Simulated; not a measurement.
# CH₅ (doublet): wave-function methods side by side at distance C1–H5 along a hydrogen transfer = 1.130 Å, 6-31G, part 2 of 2

Gaussian basis; 6-31G, core rule «outside noble gas», up to 1 orbitals frozen. The steps go on from the part before.

**13. CASSCF and MRCISD+Q(relaxed), 9 electrons in 9 orbitals**

Input file in.yaml:

```yaml
crystal:
  periodic: [false, false, false]
  atoms:
    - {symbol: C, position_ang: [-0.127357, 0.000000, 0.000000]}
    - {symbol: H, position_ang: [-0.490563, 1.027301, 0.000000]}
    - {symbol: H, position_ang: [-0.490563, -0.513650, 0.889668]}
    - {symbol: H, position_ang: [-0.490563, -0.513650, -0.889669]}
    - {symbol: H, position_ang: [1.002643, 0.000000, 0.000000]}
    - {symbol: H, position_ang: [1.986643, 0.000000, 0.000000]}
basis:
  gaussian: {orbitals: 6-31G}
magnetization: {spin_polarized: false, initial_magnetization: 1}
correlation: {method: fic_mrcisd_q_relaxed, electrons: outside_noble_gas, active_space: {window: {electrons: 9, orbitals: 9}, shells: [{species: C, l: s, shell: 2}, {species: C, l: p, shell: 2}, {species: H, l: s, shell: 1}]}}
```

Command:

```sh
> dft run in.yaml --threads 1 --pin off --events-out ev --progress --plain --max-ram 2393MiB
```

Output (excerpt; [...] marks lines left out):

```text
Functional definition: HF
  name "HF"
  cite "Fock, Z. Phys. 61, 126 (1930) doi:10.1007/BF01340294"
  parent pbe
[...]
442 factors; integrals over basis functions are off by at most 1.3e-7 eV
[...]
mean field -1105.75515708 eV, -40.6357525150 hartree, gradient 7.1e-6 eV, S^2 0.750000; 0 other end points of the search recorded, 0 dependent functions left out
reference -1105.75515708 eV, -40.6357525150 hartree; 6, 5 occupied and 13, 14 virtual orbitals, 442 factors
state -1108.14452085 eV, -40.7235600138 hartree
contracted CI cycle   1: correlation -0.00000000 eV, -0.0000000000 hartree, residual 8.40e0 eV
contracted CI cycle   2: correlation -1.08272168 eV, -0.0397892877 hartree, residual 1.86e0 eV
contracted CI cycle   3: correlation -1.13258868 eV, -0.0416218661 hartree, residual 6.25e-1 eV
contracted CI cycle   4: correlation -1.13760186 eV, -0.0418060971 hartree, residual 2.22e-1 eV
contracted CI cycle   5: correlation -1.13826690 eV, -0.0418305372 hartree, residual 8.53e-2 eV
contracted CI cycle   6: correlation -1.13837684 eV, -0.0418345774 hartree, residual 3.62e-2 eV
contracted CI cycle   7: correlation -1.13840004 eV, -0.0418354298 hartree, residual 1.74e-2 eV
contracted CI cycle   8: correlation -1.13840639 eV, -0.0418356631 hartree, residual 8.45e-3 eV
contracted CI cycle   9: correlation -1.13840750 eV, -0.0418357039 hartree, residual 3.29e-3 eV
contracted CI cycle  10: correlation -1.13840765 eV, -0.0418357096 hartree, residual 1.32e-3 eV
state -1108.14452085 eV, -40.7235600138 hartree; corrected -1109.30566053 eV, -40.7662311101 hartree
Total energy: -1109.30566053 eV, -40.7662311101 hartree
Checks for a lower state left out: starts, orbital_swaps
```

Wall time 4.8 s (1 thread of Arm Neoverse V1, shared host); peak memory 0.32 GiB.

From the report: 8,036 determinants; active occupations 1.98, 1.98, 1.98, 1.98, 1.00, 0.02, 0.02, 0.02, 0.02.

**14. CASSCF and NEVPT2, 9 electrons in 9 orbitals**

Edit in.yaml of step 13 so:

```diff
@@ -12,2 +12,2 @@
 magnetization: {spin_polarized: false, initial_magnetization: 1}
-correlation: {method: fic_mrcisd_q_relaxed, electrons: outside_noble_gas, active_space: {window: {electrons: 9, orbitals: 9}, shells: [{species: C, l: s, shell: 2}, {species: C, l: p, shell: 2}, {species: H, l: s, shell: 1}]}}
+correlation: {method: sc_nevpt2, electrons: outside_noble_gas, active_space: {window: {electrons: 9, orbitals: 9}, shells: [{species: C, l: s, shell: 2}, {species: C, l: p, shell: 2}, {species: H, l: s, shell: 1}]}}
```

Same command.

Output:

```text
Functional definition: HF
  name "HF"
  cite "Fock, Z. Phys. 61, 126 (1930) doi:10.1007/BF01340294"
  parent pbe
  exchange = exact_x
  correlation = 0
442 factors; integrals over basis functions are off by at most 1.3e-7 eV
mean field evaluation 1: about -1104.8923 eV, gradient 1.5e1 eV
mean field evaluation 2: about -1104.8885 eV, gradient 1.5e1 eV
mean field evaluation 4: about -1105.7077 eV, gradient 2.2e0 eV
mean field evaluation 8: about -1105.7552 eV, gradient 7.5e-3 eV
mean field -1105.75515708 eV, -40.6357525150 hartree, gradient 7.1e-6 eV, S^2 0.750000; 0 other end points of the search recorded, 0 dependent functions left out
reference -1105.75515708 eV, -40.6357525150 hartree; 6, 5 occupied and 13, 14 virtual orbitals, 442 factors
state -1108.14452085 eV, -40.7235600138 hartree
state -1108.14452085 eV, -40.7235600138 hartree; corrected -1109.03456048 eV, -40.7562683671 hartree
Total energy: -1109.03456048 eV, -40.7562683671 hartree
Checks for a lower state left out: starts, orbital_swaps
```

Wall time 2.4 s (1 thread of Arm Neoverse V1, shared host).

From the report: 8,036 determinants; active occupations 1.98, 1.98, 1.98, 1.98, 1.00, 0.02, 0.02, 0.02, 0.02.

**15. Natural occupations**

Natural occupations of the CASSCF valence state about the gap (report; correlated orbitals 1 to 9): 1.984, 1.977, 1.977, 1.977, 1.000, 0.022, 0.022, 0.021, 0.020. The count of effectively unpaired electrons, Σ n²(2 − n)², is 1.01; a single determinant of this spin has 1.

**16. The ladder**

The yardstick is RCCSDTQ, where the cluster series has nearly closed. Rows without a time come out of other runs: HF, MP2 and CCSD of CCSD(T), CCSDT of CCSDT(Q), CASSCF and MRCISD of the multireference runs. The times of RCCSD(T), UCCSD(T) include forces.

Differences are taken before rounding.

```tsv
method	energy from the lowest RHF (meV)	from RCCSDTQ (meV)	time
RHF	0.0	+3546.5	
UHF	-138.3	+3408.2	
RMP2	-2913.7	+632.8	
UMP2	-2912.4	+634.1	
CISD	-3335.1	+211.4	0.33 s
RCCSD	-3485.6	+60.9	
UCCSD	-3487.6	+58.9	
RCCSD(T)	-3536.8	+9.7	0.45 s
UCCSD(T)	-3536.6	+9.9	0.45 s
BCCD(T)	-3536.6	+9.9	0.48 s
RCCSDT	-3543.9	+2.6	
UCCSDT	-3544.0	+2.4	
RCCSDT(Q)	-3546.6	-0.1	2.8 s
UCCSDT(Q)	-3546.7	-0.2	2.4 s
RCCSDTQ	-3546.5	0	27 s
CASSCF pair	-531.8	+3014.7	
NEVPT2 pair	-3019.8	+526.7	0.21 s
CASSCF valence	-2389.4	+1157.1	
NEVPT2 valence	-3279.5	+267.0	2.4 s
MRCISD valence	-3522.6	+23.9	
MRCISD+Q valence	-3545.0	+1.5	3.7 s
MRCISD+Q(relaxed) valence	-3550.6	-4.1	4.8 s
```

Among the levels timed on like hardware and quicker than the yardstick, those that no quicker one beats, quickest first: NEVPT2 pair (0.21 s, +526.7 meV); CISD (0.33 s, +211.4 meV); RCCSD(T) (0.45 s, +9.7 meV); UCCSDT(Q) (2.4 s, -0.2 meV); RCCSDT(Q) (2.8 s, -0.1 meV). Runs this short are mostly start-up, so their order is noise.

Not comparable, so not listed: CASSCF and MRCISD+Q, 3 electrons in 3 orbitals (they don't share determinant, frozen orbitals or solution with the rows shown, or repeat one).

**17. Results**

The summary covers parts 1 to 2.

| quantity | value |
| --- | --- |
| RCCSDTQ below the RHF energy | -3.5465 eV |
| RMP2 from RCCSDTQ | +632.8 meV |
| UMP2 from RCCSDTQ | +634.1 meV |
| RCCSD from RCCSDTQ | +60.9 meV |
| RCCSD(T) from RCCSDTQ | +9.7 meV |
| UCCSD(T) from RCCSDTQ | +9.9 meV |
| RCCSDT(Q) from RCCSDTQ | -0.1 meV |
| UCCSDT(Q) from RCCSDTQ | -0.2 meV |
| NEVPT2 pair from RCCSDTQ | +526.7 meV |
| NEVPT2 valence from RCCSDTQ | +267.0 meV |
| MRCISD+Q valence from RCCSDTQ | +1.5 meV |
| levels within 1 kcal/mol (43 meV) | RCCSD(T), UCCSD(T), BCCD(T), RCCSDT, UCCSDT, RCCSDT(Q), UCCSDT(Q), MRCISD valence, MRCISD+Q valence, MRCISD+Q(relaxed) valence |
| T1 diagnostic | 0.017 |
| effectively unpaired electrons | 1.01 |

What this shows: RCCSD(T) misses by +9.7 meV, 0.3 % of the correlation energy. One determinant dominates. Of the multireference levels listed MRCISD+Q valence comes nearest in total energy (+1.5 meV), which doesn't show that its space is the better one. These misses are within one basis, not against nature; the frozen cores of restricted and unrestricted runs differ, which can shift their rows.
